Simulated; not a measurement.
**CHSi (quartet): B2PLYP, RPA-PBE over a scan of the distance Si1–C2, 6-31G**

How well do these functionals follow the top wave-function level for CHSi (quartet) over a scan of the distance Si1–C2?

Program: an electronic-structure code, Gaussian basis. Level of theory: 6-31G, all electrons in the functionals, frozen cores in the correlation of double hybrids and RPA. These are calculated values, not measurements.

To be run: B2PLYP, RPA-PBE, at 1.542 Å; 1.682 Å; 1.893 Å; 2.067 Å; 2.344 Å; 2.585 Å; 2.997 Å; 3.547 Å; 4.186 Å; 5.162 Å; 6.553 Å.

4 further runs of the same task are left out: 4 that didn't finish.

## 1. The system

The geometry derives from a PBE0/def2-TZVP stationary point (not a proven minimum). One bond is set to the value named and the two fragments are kept rigid.

3 atoms, charge 0, spin multiplicity 4.

Atoms are counted from 1 here; the program's logs count them from 0.

Bond lengths: Si1–C2 1.893 Å, C2–H3 1.096 Å. Angles: Si1–C2–H3 133.1°.

No dispersion term is added.

The geometry shown and the zero of energy belong to the point 1.893 Å. The yardstick, FCI, and other wave-function levels (R restricted, U unrestricted, valence and pair active spaces) come from earlier runs.

## 2. B2PLYP, 1.542 Å

File in.yaml:

```yaml
crystal:
  periodic: [false, false, false]
  atoms:
    - {symbol: Si, position_ang: [0.000000, 0.023192, 0.506608]}
    - {symbol: C, position_ang: [0.000000, -0.106828, -1.029900]}
    - {symbol: H, position_ang: [0.000000, 0.626744, -1.843877]}
basis:
  gaussian: {orbitals: 6-31G}
magnetization: {spin_polarized: true, initial_magnetization: 3}
hamiltonian: {xc: {name: B2PLYP}}
correlation: {electrons: outside_noble_gas}
```

On the command line:

```bash
$ dft run in.yaml --threads 1 --pin off --events-out ev --progress --plain --max-ram 2560MiB --backend cpu
```

Standard output:

```text
Functional definition: B2PLYP
  name "B2PLYP"
  cite "Grimme, J. Chem. Phys. 124, 034108 (2006) doi:10.1063/1.2148954"
  cite "Becke, Phys. Rev. A 38, 3098 (1988) doi:10.1103/PhysRevA.38.3098"
  cite "Lee, Yang & Parr, Phys. Rev. B 37, 785 (1988) doi:10.1103/PhysRevB.37.785"
  parameter a = 0.53
  parameter c = 0.27
  exchange = (1 - a)*b88_x + a*exact_x
  correlation = (1 - c)*lyp_c + c*(mp2_os + mp2_ss)
299 factors; integrals over basis functions are off by at most 2.6e-4 eV
mean field evaluation 1: about -8913.2060 eV, gradient 1.5e1 eV
mean field evaluation 2: about -8913.2086 eV, gradient 1.5e1 eV
mean field evaluation 4: about -8914.9353 eV, gradient 1.4e0 eV
mean field evaluation 8: about -8915.1153 eV, gradient 2.1e-1 eV
mean field evaluation 16: about -8915.1188 eV, gradient 6.6e-5 eV
mean field evaluation 32: about -8915.1156 eV, gradient 1.0e-1 eV
mean field -8915.11884418 eV, -327.6245746391 hartree, gradient 2.5e-6 eV, S^2 3.756289; 4 other end points of the search recorded, 0 dependent functions left out
6 core orbitals not correlated: weight in the atoms' cores, before any rotation towards them, 1.000 or more for the frozen orbitals, at most 0.000 for the correlated occupied ones
reference -8915.11894755 eV, -327.6245784377 hartree; 6, 3 occupied and 12, 15 virtual orbitals, 299 factors
second order -2.66145313 eV of doubles, -0.00000000 eV of singles
Total energy: -8915.83753989 eV, -327.6509862193 hartree
```

Run time: 0.88 s. Hardware: 1 thread of AMD EPYC 7R13, shared host.

From the report: ⟨S²⟩ of the determinant 3.756 (pure quartet: 3.75).

## 3. B2PLYP, 1.682 Å

File in.yaml:

```yaml
crystal:
  periodic: [false, false, false]
  atoms:
    - {symbol: Si, position_ang: [0.000000, 0.026931, 0.550792]}
    - {symbol: C, position_ang: [0.000000, -0.114894, -1.125219]}
    - {symbol: H, position_ang: [0.000000, 0.618678, -1.939196]}
basis:
  gaussian: {orbitals: 6-31G}
magnetization: {spin_polarized: true, initial_magnetization: 3}
hamiltonian: {xc: {name: B2PLYP}}
correlation: {electrons: outside_noble_gas}
```

Launched as before.

Standard output, shortened:

```text
Functional definition: B2PLYP
  name "B2PLYP"
  cite "Grimme, J. Chem. Phys. 124, 034108 (2006) doi:10.1063/1.2148954"
  cite "Becke, Phys. Rev. A 38, 3098 (1988) doi:10.1103/PhysRevA.38.3098"
  cite "Lee, Yang & Parr, Phys. Rev. B 37, 785 (1988) doi:10.1103/PhysRevB.37.785"
[...]
299 factors; integrals over basis functions are off by at most 2.7e-4 eV
[...]
mean field -8916.70653318 eV, -327.6829211335 hartree, gradient 6.3e-6 eV, S^2 3.757049; 4 other end points of the search recorded, 0 dependent functions left out
6 core orbitals not correlated: weight in the atoms' cores, before any rotation towards them, 1.000 or more for the frozen orbitals, at most 0.000 for the correlated occupied ones
reference -8916.70663834 eV, -327.6829249983 hartree; 6, 3 occupied and 12, 15 virtual orbitals, 299 factors
second order -2.66990921 eV of doubles, -0.00000000 eV of singles
Total energy: -8917.42751383 eV, -327.7094166839 hartree
```

It took 0.73 s on 1 thread of AMD EPYC 7R13, shared host.

From the report: ⟨S²⟩ of the determinant 3.757 (pure quartet: 3.75).

## 4. B2PLYP, 1.893 Å

File in.yaml:

```yaml
crystal:
  periodic: [false, false, false]
  atoms:
    - {symbol: Si, position_ang: [0.000000, 0.032553, 0.617233]}
    - {symbol: C, position_ang: [0.000000, -0.127023, -1.268554]}
    - {symbol: H, position_ang: [0.000000, 0.606549, -2.082531]}
basis:
  gaussian: {orbitals: 6-31G}
magnetization: {spin_polarized: true, initial_magnetization: 3}
hamiltonian: {xc: {name: B2PLYP}}
correlation: {electrons: outside_noble_gas}
```

Same command.

Standard output, shortened:

```text
Functional definition: B2PLYP
  name "B2PLYP"
  cite "Grimme, J. Chem. Phys. 124, 034108 (2006) doi:10.1063/1.2148954"
  cite "Becke, Phys. Rev. A 38, 3098 (1988) doi:10.1103/PhysRevA.38.3098"
  cite "Lee, Yang & Parr, Phys. Rev. B 37, 785 (1988) doi:10.1103/PhysRevB.37.785"
[...]
299 factors; integrals over basis functions are off by at most 2.7e-4 eV
[...]
mean field -8917.51471217 eV, -327.7126211637 hartree, gradient 7.8e-6 eV, S^2 3.757664; 2 other end points of the search recorded, 0 dependent functions left out
6 core orbitals not correlated: weight in the atoms' cores, before any rotation towards them, 1.000 or more for the frozen orbitals, at most 0.000 for the correlated occupied ones
reference -8917.51482014 eV, -327.7126251314 hartree; 6, 3 occupied and 12, 15 virtual orbitals, 299 factors
second order -2.76860570 eV of doubles, -0.00000000 eV of singles
Total energy: -8918.26234367 eV, -327.7400961147 hartree
```

Run time: 0.57 s. Hardware: 1 thread of AMD EPYC 7R13, shared host.

From the report: ⟨S²⟩ of the determinant 3.758 (pure quartet: 3.75).

## 5. B2PLYP, 2.067 Å

File in.yaml:

```yaml
crystal:
  periodic: [false, false, false]
  atoms:
    - {symbol: Si, position_ang: [0.000000, 0.037213, 0.672296]}
    - {symbol: C, position_ang: [0.000000, -0.137075, -1.387343]}
    - {symbol: H, position_ang: [0.000000, 0.596497, -2.201320]}
basis:
  gaussian: {orbitals: 6-31G}
magnetization: {spin_polarized: true, initial_magnetization: 3}
hamiltonian: {xc: {name: B2PLYP}}
correlation: {electrons: outside_noble_gas}
```

Same command.

Standard output, shortened:

```text
Functional definition: B2PLYP
  name "B2PLYP"
  cite "Grimme, J. Chem. Phys. 124, 034108 (2006) doi:10.1063/1.2148954"
  cite "Becke, Phys. Rev. A 38, 3098 (1988) doi:10.1103/PhysRevA.38.3098"
  cite "Lee, Yang & Parr, Phys. Rev. B 37, 785 (1988) doi:10.1103/PhysRevB.37.785"
[...]
299 factors; integrals over basis functions are off by at most 2.8e-4 eV
[...]
mean field -8917.45209339 eV, -327.7103199659 hartree, gradient 3.8e-6 eV, S^2 3.757845; 2 other end points of the search recorded, 0 dependent functions left out
6 core orbitals not correlated: weight in the atoms' cores, before any rotation towards them, 1.000 or more for the frozen orbitals, at most 0.000 for the correlated occupied ones
reference -8917.45220274 eV, -327.7103239844 hartree; 6, 3 occupied and 12, 15 virtual orbitals, 299 factors
second order -2.88692943 eV of doubles, -0.00000000 eV of singles
Total energy: -8918.23167368 eV, -327.7389690133 hartree
```

Run time: 0.63 s. Hardware: 1 thread of AMD EPYC 7R13, shared host.

From the report: ⟨S²⟩ of the determinant 3.758 (pure quartet: 3.75).

From 1.893 Å: +0.031 eV.

## 6. B2PLYP, 2.344 Å

File in.yaml:

```yaml
crystal:
  periodic: [false, false, false]
  atoms:
    - {symbol: Si, position_ang: [0.000000, 0.044610, 0.759716]}
    - {symbol: C, position_ang: [0.000000, -0.153034, -1.575937]}
    - {symbol: H, position_ang: [0.000000, 0.580538, -2.389914]}
basis:
  gaussian: {orbitals: 6-31G}
magnetization: {spin_polarized: true, initial_magnetization: 3}
hamiltonian: {xc: {name: B2PLYP}}
correlation: {electrons: outside_noble_gas}
```

Same command.

Standard output, shortened:

```text
Functional definition: B2PLYP
  name "B2PLYP"
  cite "Grimme, J. Chem. Phys. 124, 034108 (2006) doi:10.1063/1.2148954"
  cite "Becke, Phys. Rev. A 38, 3098 (1988) doi:10.1103/PhysRevA.38.3098"
  cite "Lee, Yang & Parr, Phys. Rev. B 37, 785 (1988) doi:10.1103/PhysRevB.37.785"
[...]
299 factors; integrals over basis functions are off by at most 2.8e-4 eV
[...]
mean field -8916.80974467 eV, -327.6867140859 hartree, gradient 1.6e-6 eV, S^2 3.757153; 2 other end points of the search recorded, 0 dependent functions left out
6 core orbitals not correlated: weight in the atoms' cores, before any rotation towards them, 1.000 or more for the frozen orbitals, at most 0.000 for the correlated occupied ones
reference -8916.80985634 eV, -327.6867181897 hartree; 6, 3 occupied and 12, 15 virtual orbitals, 299 factors
second order -3.10059150 eV of doubles, -0.00000000 eV of singles
Total energy: -8917.64701605 eV, -327.7174832414 hartree
```

It took 0.67 s on 1 thread of AMD EPYC 7R13, shared host.

From the report: ⟨S²⟩ of the determinant 3.757 (pure quartet: 3.75).

From 1.893 Å: +0.615 eV.

## 7. B2PLYP, 2.585 Å

File in.yaml:

```yaml
crystal:
  periodic: [false, false, false]
  atoms:
    - {symbol: Si, position_ang: [0.000000, -0.099214, 1.988522]}
    - {symbol: C, position_ang: [0.000000, -0.317179, -0.587272]}
    - {symbol: H, position_ang: [0.000000, 0.416393, -1.401249]}
basis:
  gaussian: {orbitals: 6-31G}
magnetization: {spin_polarized: true, initial_magnetization: 3}
hamiltonian: {xc: {name: B2PLYP}}
correlation: {electrons: outside_noble_gas}
```

Launched as before.

Standard output, shortened:

```text
Functional definition: B2PLYP
  name "B2PLYP"
  cite "Grimme, J. Chem. Phys. 124, 034108 (2006) doi:10.1063/1.2148954"
  cite "Becke, Phys. Rev. A 38, 3098 (1988) doi:10.1103/PhysRevA.38.3098"
  cite "Lee, Yang & Parr, Phys. Rev. B 37, 785 (1988) doi:10.1103/PhysRevB.37.785"
[...]
299 factors; integrals over basis functions are off by at most 2.9e-4 eV
[...]
mean field -8916.10034270 eV, -327.6606440444 hartree, gradient 3.6e-6 eV, S^2 3.754524; 9 other end points of the search recorded, 0 dependent functions left out
6 core orbitals not correlated: weight in the atoms' cores, before any rotation towards them, 1.000 or more for the frozen orbitals, at most 0.000 for the correlated occupied ones
reference -8916.10045788 eV, -327.6606482771 hartree; 6, 3 occupied and 12, 15 virtual orbitals, 299 factors
second order -3.25479573 eV of doubles, -0.00000000 eV of singles
Total energy: -8916.97925273 eV, -327.6929433921 hartree
```

Wall time 1.6 s (1 thread of AMD EPYC 7R13, shared host).

From the report: ⟨S²⟩ of the determinant 3.755 (pure quartet: 3.75).

From 1.893 Å: +1.283 eV.

## 8. B2PLYP, 2.997 Å

File in.yaml:

```yaml
crystal:
  periodic: [false, false, false]
  atoms:
    - {symbol: Si, position_ang: [0.000000, -0.076055, 2.262210]}
    - {symbol: C, position_ang: [0.000000, -0.328759, -0.724117]}
    - {symbol: H, position_ang: [0.000000, 0.404813, -1.538094]}
basis:
  gaussian: {orbitals: 6-31G}
magnetization: {spin_polarized: true, initial_magnetization: 3}
hamiltonian: {xc: {name: B2PLYP}}
correlation: {electrons: outside_noble_gas}
```

The command is unchanged.

Standard output, shortened:

```text
Functional definition: B2PLYP
  name "B2PLYP"
  cite "Grimme, J. Chem. Phys. 124, 034108 (2006) doi:10.1063/1.2148954"
  cite "Becke, Phys. Rev. A 38, 3098 (1988) doi:10.1103/PhysRevA.38.3098"
  cite "Lee, Yang & Parr, Phys. Rev. B 37, 785 (1988) doi:10.1103/PhysRevB.37.785"
[...]
299 factors; integrals over basis functions are off by at most 3.0e-4 eV
[...]
mean field -8915.21930804 eV, -327.6282666179 hartree, gradient 1.9e-9 eV, S^2 3.866356; 9 other end points of the search recorded, 0 dependent functions left out
6 core orbitals not correlated: weight in the atoms' cores, before any rotation towards them, 1.000 or more for the frozen orbitals, at most 0.000 for the correlated occupied ones
reference -8915.21942771 eV, -327.6282710157 hartree; 6, 3 occupied and 12, 15 virtual orbitals, 299 factors
second order -2.49385791 eV of doubles, -0.00000000 eV of singles
Total energy: -8915.89276935 eV, -327.6530158644 hartree
```

It took 2.9 s on 1 thread of AMD EPYC 7R13, shared host.

From the report: ⟨S²⟩ of the determinant 3.866 (pure quartet: 3.75).

From 1.893 Å: +2.370 eV.

## 9. B2PLYP, 3.547 Å

File in.yaml:

```yaml
crystal:
  periodic: [false, false, false]
  atoms:
    - {symbol: Si, position_ang: [0.000000, -0.045138, 2.627571]}
    - {symbol: C, position_ang: [0.000000, -0.344217, -0.906797]}
    - {symbol: H, position_ang: [0.000000, 0.389355, -1.720774]}
basis:
  gaussian: {orbitals: 6-31G}
magnetization: {spin_polarized: true, initial_magnetization: 3}
hamiltonian: {xc: {name: B2PLYP}}
correlation: {electrons: outside_noble_gas}
```

Launched as before.

Standard output, shortened:

```text
Functional definition: B2PLYP
  name "B2PLYP"
  cite "Grimme, J. Chem. Phys. 124, 034108 (2006) doi:10.1063/1.2148954"
  cite "Becke, Phys. Rev. A 38, 3098 (1988) doi:10.1103/PhysRevA.38.3098"
  cite "Lee, Yang & Parr, Phys. Rev. B 37, 785 (1988) doi:10.1103/PhysRevB.37.785"
[...]
299 factors; integrals over basis functions are off by at most 3.0e-4 eV
[...]
mean field -8914.85229145 eV, -327.6147790068 hartree, gradient 3.9e-9 eV, S^2 3.887968; 7 other end points of the search recorded, 0 dependent functions left out
6 core orbitals not correlated: weight in the atoms' cores, before any rotation towards them, 1.000 or more for the frozen orbitals, at most 0.000 for the correlated occupied ones
reference -8914.85241824 eV, -327.6147836662 hartree; 6, 3 occupied and 12, 15 virtual orbitals, 299 factors
second order -2.08382677 eV of doubles, -0.00000000 eV of singles
Total energy: -8915.41505146 eV, -327.6354600559 hartree
```

Run time: 3.5 s. Hardware: 1 thread of AMD EPYC 7R13, shared host.

From the report: ⟨S²⟩ of the determinant 3.888 (pure quartet: 3.75).

From 1.893 Å: +2.847 eV.

## 10. B2PLYP, 4.186 Å

File in.yaml:

```yaml
crystal:
  periodic: [false, false, false]
  atoms:
    - {symbol: Si, position_ang: [0.000000, -0.009218, 3.052054]}
    - {symbol: C, position_ang: [0.000000, -0.362177, -1.119039]}
    - {symbol: H, position_ang: [0.000000, 0.371395, -1.933016]}
basis:
  gaussian: {orbitals: 6-31G}
magnetization: {spin_polarized: true, initial_magnetization: 3}
hamiltonian: {xc: {name: B2PLYP}}
correlation: {electrons: outside_noble_gas}
```

The command is unchanged.

Standard output, shortened:

```text
Functional definition: B2PLYP
  name "B2PLYP"
  cite "Grimme, J. Chem. Phys. 124, 034108 (2006) doi:10.1063/1.2148954"
  cite "Becke, Phys. Rev. A 38, 3098 (1988) doi:10.1103/PhysRevA.38.3098"
  cite "Lee, Yang & Parr, Phys. Rev. B 37, 785 (1988) doi:10.1103/PhysRevB.37.785"
[...]
299 factors; integrals over basis functions are off by at most 3.1e-4 eV
[...]
mean field -8914.74140785 eV, -327.6107041097 hartree, gradient 2.0e-8 eV, S^2 3.874854; 8 other end points of the search recorded, 0 dependent functions left out
6 core orbitals not correlated: weight in the atoms' cores, before any rotation towards them, 1.000 or more for the frozen orbitals, at most 0.000 for the correlated occupied ones
reference -8914.74154385 eV, -327.6107091076 hartree; 6, 3 occupied and 12, 15 virtual orbitals, 299 factors
second order -1.99443063 eV of doubles, -0.00000000 eV of singles
Total energy: -8915.28004012 eV, -327.6304984805 hartree
```

It took 3.3 s on 1 thread of AMD EPYC 7R13, shared host.

From the report: ⟨S²⟩ of the determinant 3.875 (pure quartet: 3.75).

From 1.893 Å: +2.982 eV.

## 11. B2PLYP, 5.162 Å

File in.yaml:

```yaml
crystal:
  periodic: [false, false, false]
  atoms:
    - {symbol: Si, position_ang: [0.000000, 0.045646, 3.700404]}
    - {symbol: C, position_ang: [0.000000, -0.389609, -1.443213]}
    - {symbol: H, position_ang: [0.000000, 0.343963, -2.257190]}
basis:
  gaussian: {orbitals: 6-31G}
magnetization: {spin_polarized: true, initial_magnetization: 3}
hamiltonian: {xc: {name: B2PLYP}}
correlation: {electrons: outside_noble_gas}
```

The command is unchanged.

Standard output, shortened:

```text
Functional definition: B2PLYP
  name "B2PLYP"
  cite "Grimme, J. Chem. Phys. 124, 034108 (2006) doi:10.1063/1.2148954"
  cite "Becke, Phys. Rev. A 38, 3098 (1988) doi:10.1103/PhysRevA.38.3098"
  cite "Lee, Yang & Parr, Phys. Rev. B 37, 785 (1988) doi:10.1103/PhysRevB.37.785"
[...]
299 factors; integrals over basis functions are off by at most 3.1e-4 eV
[...]
mean field -8914.68801717 eV, -327.6087420385 hartree, gradient 1.6e-6 eV, S^2 3.895372; 8 other end points of the search recorded, 0 dependent functions left out
6 core orbitals not correlated: weight in the atoms' cores, before any rotation towards them, 1.000 or more for the frozen orbitals, at most 0.000 for the correlated occupied ones
reference -8914.68816000 eV, -327.6087472874 hartree; 6, 3 occupied and 12, 15 virtual orbitals, 299 factors
second order -1.96603662 eV of doubles, -0.00000000 eV of singles
Total energy: -8915.21898989 eV, -327.6282549260 hartree
```

It took 3.5 s on 1 thread of AMD EPYC 7R13, shared host.

From the report: ⟨S²⟩ of the determinant 3.895 (pure quartet: 3.75).

From 1.893 Å: +3.043 eV.

## 12. B2PLYP, 6.553 Å

File in.yaml:

```yaml
crystal:
  periodic: [false, false, false]
  atoms:
    - {symbol: Si, position_ang: [0.000000, 0.123838, 4.624435]}
    - {symbol: C, position_ang: [0.000000, -0.428705, -1.905229]}
    - {symbol: H, position_ang: [0.000000, 0.304867, -2.719206]}
basis:
  gaussian: {orbitals: 6-31G}
magnetization: {spin_polarized: true, initial_magnetization: 3}
hamiltonian: {xc: {name: B2PLYP}}
correlation: {electrons: outside_noble_gas}
```

The command is unchanged.

Standard output, shortened:

```text
Functional definition: B2PLYP
  name "B2PLYP"
  cite "Grimme, J. Chem. Phys. 124, 034108 (2006) doi:10.1063/1.2148954"
  cite "Becke, Phys. Rev. A 38, 3098 (1988) doi:10.1103/PhysRevA.38.3098"
  cite "Lee, Yang & Parr, Phys. Rev. B 37, 785 (1988) doi:10.1103/PhysRevB.37.785"
[...]
299 factors; integrals over basis functions are off by at most 3.1e-4 eV
[...]
mean field -8914.67136653 eV, -327.6081301386 hartree, gradient 9.6e-10 eV, S^2 3.901508; 9 other end points of the search recorded, 0 dependent functions left out
6 core orbitals not correlated: weight in the atoms' cores, before any rotation towards them, 1.000 or more for the frozen orbitals, at most 0.000 for the correlated occupied ones
reference -8914.67153067 eV, -327.6081361706 hartree; 6, 3 occupied and 12, 15 virtual orbitals, 299 factors
second order -1.96015009 eV of doubles, -0.00000000 eV of singles
Total energy: -8915.20077119 eV, -327.6275854011 hartree
```

Run time: 4.9 s. Hardware: 1 thread of AMD EPYC 7R13, shared host.

From the report: ⟨S²⟩ of the determinant 3.902 (pure quartet: 3.75).

From 1.893 Å: +3.062 eV.

## 13. RPA-PBE, 1.542 Å

File in.yaml:

```yaml
crystal:
  periodic: [false, false, false]
  atoms:
    - {symbol: Si, position_ang: [0.000000, 0.023192, 0.506608]}
    - {symbol: C, position_ang: [0.000000, -0.106828, -1.029900]}
    - {symbol: H, position_ang: [0.000000, 0.626744, -1.843877]}
basis:
  gaussian: {orbitals: 6-31G}
magnetization: {spin_polarized: true, initial_magnetization: 3}
hamiltonian: {xc: {name: PBE}}
correlation: {method: rpa, electrons: outside_noble_gas}
```

Launched as before.

Standard output, shortened:

```text
Functional definition: PBE
  name "PBE"
  cite "Perdew, Burke & Ernzerhof, Phys. Rev. Lett. 77, 3865 (1996) doi:10.1103/PhysRevLett.77.3865"
  parent pbe
[...]
299 factors; integrals over basis functions are off by at most 2.6e-4 eV
[...]
mean field -8915.65628457 eV, -327.6443252089 hartree, gradient 1.6e-6 eV, S^2 3.761431; 18 other end points of the search recorded, 0 dependent functions left out
6 core orbitals not correlated: weight in the atoms' cores, before any rotation towards them, 1.000 or more for the frozen orbitals, at most 0.000 for the correlated occupied ones
reference -8899.66297396 eV, -327.0565818849 hartree; 6, 3 occupied and 12, 15 virtual orbitals, 299 factors
Total energy: -8904.66708966 eV, -327.2404797449 hartree
```

Run time: 2.9 s. Hardware: 1 thread of AMD EPYC 7R13, shared host.

From the report: ⟨S²⟩ of the determinant 3.761 (pure quartet: 3.75).

## 14. RPA-PBE, 1.682 Å

File in.yaml:

```yaml
crystal:
  periodic: [false, false, false]
  atoms:
    - {symbol: Si, position_ang: [0.000000, 0.026931, 0.550792]}
    - {symbol: C, position_ang: [0.000000, -0.114894, -1.125219]}
    - {symbol: H, position_ang: [0.000000, 0.618678, -1.939196]}
basis:
  gaussian: {orbitals: 6-31G}
magnetization: {spin_polarized: true, initial_magnetization: 3}
hamiltonian: {xc: {name: PBE}}
correlation: {method: rpa, electrons: outside_noble_gas}
```

Same command.

Standard output, shortened:

```text
Functional definition: PBE
  name "PBE"
  cite "Perdew, Burke & Ernzerhof, Phys. Rev. Lett. 77, 3865 (1996) doi:10.1103/PhysRevLett.77.3865"
  parent pbe
[...]
299 factors; integrals over basis functions are off by at most 2.7e-4 eV
[...]
mean field -8917.19088570 eV, -327.7007207604 hartree, gradient 8.3e-6 eV, S^2 3.753629; 16 other end points of the search recorded, 0 dependent functions left out
6 core orbitals not correlated: weight in the atoms' cores, before any rotation towards them, 1.000 or more for the frozen orbitals, at most 0.000 for the correlated occupied ones
reference -8901.46729013 eV, -327.1228892809 hartree; 6, 3 occupied and 12, 15 virtual orbitals, 299 factors
Total energy: -8906.34679273 eV, -327.3022076940 hartree
```

Run time: 2.6 s. Hardware: 1 thread of AMD EPYC 7R13, shared host.

From the report: ⟨S²⟩ of the determinant 3.754 (pure quartet: 3.75).

[end of part 1 of 2]
